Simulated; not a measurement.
# AlNH (quartet): PBE, r2SCAN, PBE0, B3LYP over a scan of the scale of all distances, 6-31G, part 2 of 3

Gaussian basis; 6-31G, all electrons in the functionals. Earlier steps stand in the parts before.

**16. r2SCAN, 2.023**

The input, in.yaml:

```yaml
crystal:
  periodic: [false, false, false]
  atoms:
    - {symbol: Al, position_ang: [0.000000, -0.064508, 1.395763]}
    - {symbol: N, position_ang: [0.000000, 0.244528, -2.453700]}
    - {symbol: H, position_ang: [0.000000, -1.671249, -3.265666]}
basis:
  gaussian: {orbitals: 6-31G}
magnetization: {spin_polarized: true, initial_magnetization: 3}
hamiltonian: {xc: {name: r2SCAN}}
output: {forces: true}
```

Started as:

```console
$ dft run in.yaml --threads 1 --pin off --events-out ev --progress --plain --max-ram 2393MiB
```

The program printed:

```text
Functional definition: r2SCAN
  name "r2SCAN"
  cite "Furness, Kaplan, Ning, Perdew & Sun, J. Phys. Chem. Lett. 11, 8208 (2020) doi:10.1021/acs.jpclett.0c02405"
  cite "Furness, Kaplan, Ning, Perdew & Sun, J. Phys. Chem. Lett. 11, 9248 (2020) doi:10.1021/acs.jpclett.0c03077"
  parent r2scan
  parameter k0 = 0.174
  parameter k1 = 0.065
  parameter a1 = 4.9479
  exchange = r2scan_x(k0 = k0, k1 = k1, a1 = a1)
  correlation = r2scan_c
302 factors; integrals over basis functions are off by at most 2.2e-4 eV
mean field evaluation 1: about -8087.3035 eV, gradient 1.8e1 eV
mean field evaluation 2: about -7982.5845 eV, gradient 7.5e1 eV
mean field evaluation 4: about -8089.1255 eV, gradient 7.3e0 eV
mean field evaluation 8: about -8089.1253 eV, gradient 7.3e0 eV
mean field evaluation 16: about -8092.2461 eV, gradient 2.4e-1 eV
mean field evaluation 32: about -8092.2903 eV, gradient 5.2e-6 eV
mean field evaluation 64: about -8088.9336 eV, gradient 7.7e0 eV
mean field evaluation 96: about -8092.2901 eV, gradient 3.5e-2 eV
mean field evaluation 128: about -8092.2903 eV, gradient 4.6e-7 eV
mean field evaluation 160: about -8092.2886 eV, gradient 8.7e-2 eV
mean field evaluation 192: about -8092.2295 eV, gradient 2.3e-1 eV
mean field -8092.29032708 eV, -297.3861843688 hartree, gradient 1.7e-9 eV, S^2 4.435661; 12 other end points of the search recorded, 0 dependent functions left out
the calculation of the forces begins
reference -8092.29034144 eV, -297.3861848965 hartree; 12, 9 occupied and 12, 15 virtual orbitals, 302 factors
Total energy: -8092.29034144 eV, -297.3861848965 hartree
Atom 0 at     0.000000    -0.064508     1.395763 Å, force     0.000000    -0.003655    -0.043525 eV/Å
Atom 1 at     0.000000     0.244528    -2.453700 Å, force    -0.000000    -1.071433    -0.426496 eV/Å
Atom 2 at     0.000000    -1.671249    -3.265666 Å, force     0.000000     1.075088     0.470021 eV/Å
Dipole moment:     0.000000    -0.071300    -0.046491 e Å
```

It took 17 s on 1 thread of Arm Neoverse V2, shared host.

From the report: ⟨S²⟩ of the determinant 4.436 (pure quartet: 3.75). The determinant is far from a pure spin state, so its energy mixes those of several spin states (harmless only where they are near-degenerate, as at dissociation).

From 1.000: +3.490 eV.

**17. r2SCAN, 2.397**

The input, in.yaml:

```yaml
crystal:
  periodic: [false, false, false]
  atoms:
    - {symbol: Al, position_ang: [0.000000, -0.076433, 1.653803]}
    - {symbol: N, position_ang: [0.000000, 0.289735, -2.907326]}
    - {symbol: H, position_ang: [0.000000, -1.980219, -3.869402]}
basis:
  gaussian: {orbitals: 6-31G}
magnetization: {spin_polarized: true, initial_magnetization: 3}
hamiltonian: {xc: {name: r2SCAN}}
```

Same command.

The program printed, shortened:

```text
Functional definition: r2SCAN
  name "r2SCAN"
  cite "Furness, Kaplan, Ning, Perdew & Sun, J. Phys. Chem. Lett. 11, 8208 (2020) doi:10.1021/acs.jpclett.0c02405"
  cite "Furness, Kaplan, Ning, Perdew & Sun, J. Phys. Chem. Lett. 11, 9248 (2020) doi:10.1021/acs.jpclett.0c03077"
  parent r2scan
[...]
304 factors; integrals over basis functions are off by at most 3.1e-4 eV
[...]
mean field -8091.98269221 eV, -297.3748789959 hartree, gradient 3.5e-6 eV, S^2 4.642232; 11 other end points of the search recorded, 0 dependent functions left out
reference -8091.98270744 eV, -297.3748795554 hartree; 12, 9 occupied and 12, 15 virtual orbitals, 304 factors
Total energy: -8091.98270744 eV, -297.3748795554 hartree
```

Wall time 20 s (1 thread of Arm Neoverse V2, shared host).

From the report: ⟨S²⟩ of the determinant 4.642 (pure quartet: 3.75). The determinant is far from a pure spin state, so its energy mixes those of several spin states (harmless only where they are near-degenerate, as at dissociation).

From 1.000: +3.798 eV.

**18. PBE0, 0.870**

The input, in.yaml:

```yaml
crystal:
  periodic: [false, false, false]
  atoms:
    - {symbol: Al, position_ang: [0.000000, -0.027742, 0.600254]}
    - {symbol: N, position_ang: [0.000000, 0.105160, -1.055225]}
    - {symbol: H, position_ang: [0.000000, -0.718728, -1.404414]}
basis:
  gaussian: {orbitals: 6-31G}
magnetization: {spin_polarized: true, initial_magnetization: 3}
hamiltonian: {xc: {name: PBE0}}
output: {orbitals: {seedname: orbitals}}
```

The command is unchanged.

The program printed, shortened:

```text
Functional definition: PBE0
  name "PBE0"
  cite "Adamo & Barone, J. Chem. Phys. 110, 6158 (1999) doi:10.1063/1.478522"
  cite "Perdew, Burke & Ernzerhof, Phys. Rev. Lett. 77, 3865 (1996) doi:10.1103/PhysRevLett.77.3865"
  parent pbe
[...]
303 factors; integrals over basis functions are off by at most 3.0e-4 eV
[...]
mean field -8090.86650577 eV, -297.3338599009 hartree, gradient 7.6e-6 eV, S^2 3.752725; 6 other end points of the search recorded, 0 dependent functions left out
reference -8090.86653228 eV, -297.3338608751 hartree; 12, 9 occupied and 12, 15 virtual orbitals, 303 factors
Total energy: -8090.86653228 eV, -297.3338608751 hartree
```

Run time: 2.3 s. Hardware: 1 thread of Arm Neoverse V2, shared host.

From the report: ⟨S²⟩ of the determinant 3.753 (pure quartet: 3.75).

**19. PBE0, 1.000**

The input, in.yaml:

```yaml
crystal:
  periodic: [false, false, false]
  atoms:
    - {symbol: Al, position_ang: [0.000000, -0.031887, 0.689947]}
    - {symbol: N, position_ang: [0.000000, 0.120874, -1.212902]}
    - {symbol: H, position_ang: [0.000000, -0.826124, -1.614269]}
basis:
  gaussian: {orbitals: 6-31G}
magnetization: {spin_polarized: true, initial_magnetization: 3}
hamiltonian: {xc: {name: PBE0}}
output: {orbitals: {seedname: orbitals}}
```

Same command.

The program printed, shortened:

```text
Functional definition: PBE0
  name "PBE0"
  cite "Adamo & Barone, J. Chem. Phys. 110, 6158 (1999) doi:10.1063/1.478522"
  cite "Perdew, Burke & Ernzerhof, Phys. Rev. Lett. 77, 3865 (1996) doi:10.1103/PhysRevLett.77.3865"
  parent pbe
[...]
302 factors; integrals over basis functions are off by at most 2.8e-4 eV
[...]
mean field -8092.45153358 eV, -297.3921085983 hartree, gradient 6.1e-6 eV, S^2 3.757270; 5 other end points of the search recorded, 0 dependent functions left out
reference -8092.45155914 eV, -297.3921095378 hartree; 12, 9 occupied and 12, 15 virtual orbitals, 302 factors
Total energy: -8092.45155914 eV, -297.3921095378 hartree
```

It took 1.9 s on 1 thread of Arm Neoverse V2, shared host.

From the report: ⟨S²⟩ of the determinant 3.757 (pure quartet: 3.75).

**20. PBE0, 1.103**

The input, in.yaml:

```yaml
crystal:
  periodic: [false, false, false]
  atoms:
    - {symbol: Al, position_ang: [0.000000, -0.035171, 0.761012]}
    - {symbol: N, position_ang: [0.000000, 0.133324, -1.337831]}
    - {symbol: H, position_ang: [0.000000, -0.911215, -1.780538]}
basis:
  gaussian: {orbitals: 6-31G}
magnetization: {spin_polarized: true, initial_magnetization: 3}
hamiltonian: {xc: {name: PBE0}}
output: {orbitals: {seedname: orbitals}}
```

Launched as before.

The program printed, shortened:

```text
Functional definition: PBE0
  name "PBE0"
  cite "Adamo & Barone, J. Chem. Phys. 110, 6158 (1999) doi:10.1063/1.478522"
  cite "Perdew, Burke & Ernzerhof, Phys. Rev. Lett. 77, 3865 (1996) doi:10.1103/PhysRevLett.77.3865"
  parent pbe
[...]
302 factors; integrals over basis functions are off by at most 2.6e-4 eV
[...]
mean field -8092.40295689 eV, -297.3903234381 hartree, gradient 9.3e-6 eV, S^2 3.764949; 4 other end points of the search recorded, 0 dependent functions left out
reference -8092.40298172 eV, -297.3903243503 hartree; 12, 9 occupied and 12, 15 virtual orbitals, 302 factors
Total energy: -8092.40298172 eV, -297.3903243503 hartree
```

It took 1.8 s on 1 thread of Arm Neoverse V2, shared host.

From the report: ⟨S²⟩ of the determinant 3.765 (pure quartet: 3.75).

From 1.000: +0.049 eV.

**21. PBE0, 1.295**

The input, in.yaml:

```yaml
crystal:
  periodic: [false, false, false]
  atoms:
    - {symbol: Al, position_ang: [0.000000, -0.041294, 0.893482]}
    - {symbol: N, position_ang: [0.000000, 0.156532, -1.570708]}
    - {symbol: H, position_ang: [0.000000, -1.069831, -2.090478]}
basis:
  gaussian: {orbitals: 6-31G}
magnetization: {spin_polarized: true, initial_magnetization: 3}
hamiltonian: {xc: {name: PBE0}}
output: {forces: true, orbitals: {seedname: orbitals}}
```

The command is unchanged.

The program printed:

```text
Functional definition: PBE0
  name "PBE0"
  cite "Adamo & Barone, J. Chem. Phys. 110, 6158 (1999) doi:10.1063/1.478522"
  cite "Perdew, Burke & Ernzerhof, Phys. Rev. Lett. 77, 3865 (1996) doi:10.1103/PhysRevLett.77.3865"
  parent pbe
  parameter a = 0.25
  parameter kappa = 0.804
  parameter beta = 0.06672455060314922
  exchange = (1 - a)*pbe_x(kappa = kappa, mu = beta*pi^2/3) + a*exact_x
  correlation = pbe_c(beta = beta)
302 factors; integrals over basis functions are off by at most 2.7e-4 eV
mean field evaluation 1: about -8089.9760 eV, gradient 1.5e1 eV
mean field evaluation 2: about -8086.5745 eV, gradient 2.8e1 eV
mean field evaluation 4: about -8091.4586 eV, gradient 5.6e-1 eV
mean field evaluation 8: about -8091.4686 eV, gradient 2.5e-2 eV
mean field evaluation 16: about -8091.4686 eV, gradient 3.1e-5 eV
mean field evaluation 32: about -8091.4431 eV, gradient 3.4e-3 eV
mean field -8091.46860111 eV, -297.3559864963 hartree, gradient 1.9e-8 eV, S^2 3.778998; 6 other end points of the search recorded, 0 dependent functions left out
the calculation of the forces begins
reference -8091.46862547 eV, -297.3559873915 hartree; 12, 9 occupied and 12, 15 virtual orbitals, 302 factors
Total energy: -8091.46862547 eV, -297.3559873915 hartree
Atom 0 at     0.000000    -0.041294     0.893482 Å, force     0.000000     0.016226    -0.564959 eV/Å
Atom 1 at     0.000000     0.156532    -1.570708 Å, force     0.000000    -3.976051    -1.171866 eV/Å
Atom 2 at     0.000000    -1.069831    -2.090478 Å, force    -0.000000     3.959825     1.736825 eV/Å
Dipole moment:    -0.000000    -0.212452    -0.112480 e Å
```

Run time: 2.9 s. Hardware: 1 thread of Arm Neoverse V2, shared host.

From the report: ⟨S²⟩ of the determinant 3.779 (pure quartet: 3.75).

From 1.000: +0.983 eV.

**22. PBE0, 1.494**

The input, in.yaml:

```yaml
crystal:
  periodic: [false, false, false]
  atoms:
    - {symbol: Al, position_ang: [0.000000, -0.047639, 1.030781]}
    - {symbol: N, position_ang: [0.000000, 0.180586, -1.812075]}
    - {symbol: H, position_ang: [0.000000, -1.234229, -2.411718]}
basis:
  gaussian: {orbitals: 6-31G}
magnetization: {spin_polarized: true, initial_magnetization: 3}
hamiltonian: {xc: {name: PBE0}}
output: {orbitals: {seedname: orbitals}}
```

Launched as before.

The program printed, shortened:

```text
Functional definition: PBE0
  name "PBE0"
  cite "Adamo & Barone, J. Chem. Phys. 110, 6158 (1999) doi:10.1063/1.478522"
  cite "Perdew, Burke & Ernzerhof, Phys. Rev. Lett. 77, 3865 (1996) doi:10.1103/PhysRevLett.77.3865"
  parent pbe
[...]
302 factors; integrals over basis functions are off by at most 2.6e-4 eV
[...]
mean field -8090.42591476 eV, -297.3176684798 hartree, gradient 3.0e-6 eV, S^2 3.832401; 7 other end points of the search recorded, 0 dependent functions left out
reference -8090.42593944 eV, -297.3176693867 hartree; 12, 9 occupied and 12, 15 virtual orbitals, 302 factors
Total energy: -8090.42593944 eV, -297.3176693867 hartree
```

Run time: 3.6 s. Hardware: 1 thread of Arm Neoverse V2, shared host.

From the report: ⟨S²⟩ of the determinant 3.832 (pure quartet: 3.75).

From 1.000: +2.026 eV.

The fields below are evaluated on a grid from the run's orbitals.

Frontier orbitals at PBE0/6-31G (alpha spin), with the share of their density that lies nearest to each atom:

| orbital | energy (eV) | lies on |
| --- | --- | --- |
| HOMO-1 | -8.45 | Al1 83 %; N2 16 % |
| HOMO | -3.71 | Al1 94 % |
| LUMO | -1.91 | Al1 95 % |

ELF in a plane through or near 3 of the atoms.

Ten even steps from '0' (0.00) to '9' (1.00):
```
0000000000000000012221000000
0000000000000001356664200000
0000000000000016899998631000
0000000000000028999999852000
0000000345100018999999863000
0000015999840007999999963100
0000048999972007999888864100
0000079999995004882211464200
0000079999985102642672265300
0000069999976421324664177510
0000014677886871221561498731
0000001235733783132113799842
0000000125734783146678999852
0000000025888872029999999851
0000000014788861018999999831
0000000002456420017999988510
0000000000223200006888875200
0000000000000000004566632100
0000000000000000000124443100
0000000000000000000124443200
```
The map spans 9.4 Å across and 6.6 Å up, centred on the molecule. Atoms in the plane (x, y in Å): Al1 (2.1, 0.2), N2 (-0.6, -0.7), H3 (-1.5, 0.5).

On the surface of density 0.002 e/bohr³ the electrostatic potential runs from -0.86 to 1.66 V.

The spin density lies nearest to N2 62 %; Al1 30 %; H3 8 % (beta excess).

**23. PBE0, 1.730**

The input, in.yaml:

```yaml
crystal:
  periodic: [false, false, false]
  atoms:
    - {symbol: Al, position_ang: [0.000000, -0.055165, 1.193609]}
    - {symbol: N, position_ang: [0.000000, 0.209112, -2.098320]}
    - {symbol: H, position_ang: [0.000000, -1.429195, -2.792685]}
basis:
  gaussian: {orbitals: 6-31G}
magnetization: {spin_polarized: true, initial_magnetization: 3}
hamiltonian: {xc: {name: PBE0}}
output: {orbitals: {seedname: orbitals}}
```

The command is unchanged.

The program printed, shortened:

```text
Functional definition: PBE0
  name "PBE0"
  cite "Adamo & Barone, J. Chem. Phys. 110, 6158 (1999) doi:10.1063/1.478522"
  cite "Perdew, Burke & Ernzerhof, Phys. Rev. Lett. 77, 3865 (1996) doi:10.1103/PhysRevLett.77.3865"
  parent pbe
[...]
302 factors; integrals over basis functions are off by at most 2.5e-4 eV
[...]
mean field -8089.53972207 eV, -297.2851014993 hartree, gradient 9.8e-6 eV, S^2 4.146858; 9 other end points of the search recorded, 0 dependent functions left out
reference -8089.53974793 eV, -297.2851024496 hartree; 12, 9 occupied and 12, 15 virtual orbitals, 302 factors
Total energy: -8089.53974793 eV, -297.2851024496 hartree
```

It took 3.8 s on 1 thread of Arm Neoverse V2, shared host.

From the report: ⟨S²⟩ of the determinant 4.147 (pure quartet: 3.75).

From 1.000: +2.912 eV.

**24. PBE0, 2.023**

The input, in.yaml:

```yaml
crystal:
  periodic: [false, false, false]
  atoms:
    - {symbol: Al, position_ang: [0.000000, -0.064508, 1.395763]}
    - {symbol: N, position_ang: [0.000000, 0.244528, -2.453700]}
    - {symbol: H, position_ang: [0.000000, -1.671249, -3.265666]}
basis:
  gaussian: {orbitals: 6-31G}
magnetization: {spin_polarized: true, initial_magnetization: 3}
hamiltonian: {xc: {name: PBE0}}
output: {forces: true, orbitals: {seedname: orbitals}}
```

The command is unchanged.

The program printed:

```text
Functional definition: PBE0
  name "PBE0"
  cite "Adamo & Barone, J. Chem. Phys. 110, 6158 (1999) doi:10.1063/1.478522"
  cite "Perdew, Burke & Ernzerhof, Phys. Rev. Lett. 77, 3865 (1996) doi:10.1103/PhysRevLett.77.3865"
  parent pbe
  parameter a = 0.25
  parameter kappa = 0.804
  parameter beta = 0.06672455060314922
  exchange = (1 - a)*pbe_x(kappa = kappa, mu = beta*pi^2/3) + a*exact_x
  correlation = pbe_c(beta = beta)
302 factors; integrals over basis functions are off by at most 2.2e-4 eV
mean field evaluation 1: about -8084.6238 eV, gradient 1.6e1 eV
mean field evaluation 2: about -7996.5067 eV, gradient 5.7e1 eV
mean field evaluation 4: about -8087.4166 eV, gradient 8.4e0 eV
mean field evaluation 8: about -8087.4193 eV, gradient 8.4e0 eV
mean field evaluation 16: about -8089.0091 eV, gradient 4.3e-1 eV
mean field evaluation 32: about -8089.0183 eV, gradient 1.1e-5 eV
mean field evaluation 64: about -8089.0183 eV, gradient 3.8e-5 eV
mean field evaluation 96: about -8089.0166 eV, gradient 3.9e-3 eV
mean field evaluation 128: about -8088.3353 eV, gradient 7.7e-2 eV
mean field evaluation 160: about -8089.0177 eV, gradient 4.5e-2 eV
mean field -8089.01828664 eV, -297.2659391006 hartree, gradient 3.1e-10 eV, S^2 4.493548; 11 other end points of the search recorded, 0 dependent functions left out
the calculation of the forces begins
reference -8089.01831435 eV, -297.2659401189 hartree; 12, 9 occupied and 12, 15 virtual orbitals, 302 factors
Total energy: -8089.01831435 eV, -297.2659401189 hartree
Atom 0 at     0.000000    -0.064508     1.395763 Å, force    -0.000000    -0.000518    -0.032201 eV/Å
Atom 1 at     0.000000     0.244528    -2.453700 Å, force     0.000000    -0.911917    -0.360751 eV/Å
Atom 2 at     0.000000    -1.671249    -3.265666 Å, force    -0.000000     0.912434     0.392953 eV/Å
Dipole moment:     0.000000    -0.072264    -0.055186 e Å
```

It took 7.5 s on 1 thread of Arm Neoverse V2, shared host.

From the report: ⟨S²⟩ of the determinant 4.494 (pure quartet: 3.75). The determinant is far from a pure spin state, so its energy mixes those of several spin states (harmless only where they are near-degenerate, as at dissociation).

From 1.000: +3.433 eV.

The fields below are evaluated on a grid from the run's orbitals.

Frontier orbitals at PBE0/6-31G (alpha spin), with the share of their density that lies nearest to each atom:

| orbital | energy (eV) | lies on |
| --- | --- | --- |
| HOMO-1 | -8.88 | Al1 96 % |
| HOMO | -3.79 | Al1 98 % |
| LUMO | -1.99 | Al1 98 % |

ELF in a plane through or near 3 of the atoms.

Ten even steps from ' ' (0.00) to '@' (1.00):
```
                                                        
                                  ..--++++++--..        
                                ..==##%%%%%%**--        
              ::++==::        ::++%%@@@@@@@@%%**::      
            ++%%@@@@##        ==##@@@@@@@@@@@@##--..    
          ++@@@@@@@@@@++      ++%%@@@@@@@@@@@@%%==..    
          %%@@@@@@@@@@**..    ==%%@@@@@@%%%%@@%%==..    
        ::@@@@@@@@@@@@--      ..**@@@@--..::..++++::    
        ..@@@@@@@@@@##::..      --%%##  ****::--**==..  
          %%@@@@@@##--====--..  ..**==::##**::==%%##--  
          ==####++::==####**--    ====..**++..**@@%%++..
                ..==%%++++%%**..  ::##++::::**@@@@@@##::
                ..**##::**%%##..  ..##@@@@@@@@@@@@@@##::
                ::**%%++++%%**..    **@@@@@@@@@@@@@@**..
                ..++##%%%%##++..    **@@@@@@@@@@@@%%++  
                  --++****++::      ==%%@@@@@@@@##++..  
                  ..--====--..      ::++##%%%%##==::    
                                      ..::::----::..    
                                        ..::----::..    
                                          ..------::    
```
The map spans 10.9 Å across and 7.1 Å up, centred on the molecule. Atoms in the plane (x, y in Å): Al1 (2.9, 0.2), N2 (-0.8, -1.0), H3 (-2.0, 0.7).

On the surface of density 0.002 e/bohr³ the electrostatic potential runs from -0.82 to 1.70 V.

The spin density lies nearest to N2 61 %; Al1 21 %; H3 18 % (beta excess).

**25. PBE0, 2.397**

The input, in.yaml:

```yaml
crystal:
  periodic: [false, false, false]
  atoms:
    - {symbol: Al, position_ang: [0.000000, -0.076433, 1.653803]}
    - {symbol: N, position_ang: [0.000000, 0.289735, -2.907326]}
    - {symbol: H, position_ang: [0.000000, -1.980219, -3.869402]}
basis:
  gaussian: {orbitals: 6-31G}
magnetization: {spin_polarized: true, initial_magnetization: 3}
hamiltonian: {xc: {name: PBE0}}
output: {orbitals: {seedname: orbitals}}
```

The command is unchanged.

The program printed, shortened:

```text
Functional definition: PBE0
  name "PBE0"
  cite "Adamo & Barone, J. Chem. Phys. 110, 6158 (1999) doi:10.1063/1.478522"
  cite "Perdew, Burke & Ernzerhof, Phys. Rev. Lett. 77, 3865 (1996) doi:10.1103/PhysRevLett.77.3865"
  parent pbe
[...]
304 factors; integrals over basis functions are off by at most 3.1e-4 eV
[...]
mean field -8088.77679894 eV, -297.2570645914 hartree, gradient 2.1e-6 eV, S^2 4.672160; 11 other end points of the search recorded, 0 dependent functions left out
reference -8088.77682896 eV, -297.2570656943 hartree; 12, 9 occupied and 12, 15 virtual orbitals, 304 factors
Total energy: -8088.77682896 eV, -297.2570656943 hartree
```

It took 7.5 s on 1 thread of Arm Neoverse V2, shared host.

From the report: ⟨S²⟩ of the determinant 4.672 (pure quartet: 3.75). The determinant is far from a pure spin state, so its energy mixes those of several spin states (harmless only where they are near-degenerate, as at dissociation).

From 1.000: +3.675 eV.

**26. B3LYP, 0.870**

The input, in.yaml:

```yaml
crystal:
  periodic: [false, false, false]
  atoms:
    - {symbol: Al, position_ang: [0.000000, -0.027742, 0.600254]}
    - {symbol: N, position_ang: [0.000000, 0.105160, -1.055225]}
    - {symbol: H, position_ang: [0.000000, -0.718728, -1.404414]}
basis:
  gaussian: {orbitals: 6-31G}
magnetization: {spin_polarized: true, initial_magnetization: 3}
hamiltonian: {xc: {name: B3LYP}}
```

The command is unchanged.

The program printed, shortened:

```text
Functional definition: B3LYP
  name "B3LYP"
  cite "Stephens, Devlin, Chabalowski & Frisch, J. Phys. Chem. 98, 11623 (1994) doi:10.1021/j100096a001"
  cite "Becke, Phys. Rev. A 38, 3098 (1988) doi:10.1103/PhysRevA.38.3098"
  cite "Lee, Yang & Parr, Phys. Rev. B 37, 785 (1988) doi:10.1103/PhysRevB.37.785"
  cite "Vosko, Wilk & Nusair, Can. J. Phys. 58, 1200 (1980) doi:10.1139/p80-159"
[...]
303 factors; integrals over basis functions are off by at most 3.0e-4 eV
[...]
mean field -8096.18510241 eV, -297.5293147221 hartree, gradient 5.0e-6 eV, S^2 3.752903; 5 other end points of the search recorded, 0 dependent functions left out
reference -8096.18528404 eV, -297.5293213971 hartree; 12, 9 occupied and 12, 15 virtual orbitals, 303 factors
Total energy: -8096.18528404 eV, -297.5293213971 hartree
```

It took 1.8 s on 1 thread of Arm Neoverse V2, shared host.

From the report: ⟨S²⟩ of the determinant 3.753 (pure quartet: 3.75).

[end of part 2 of 3]
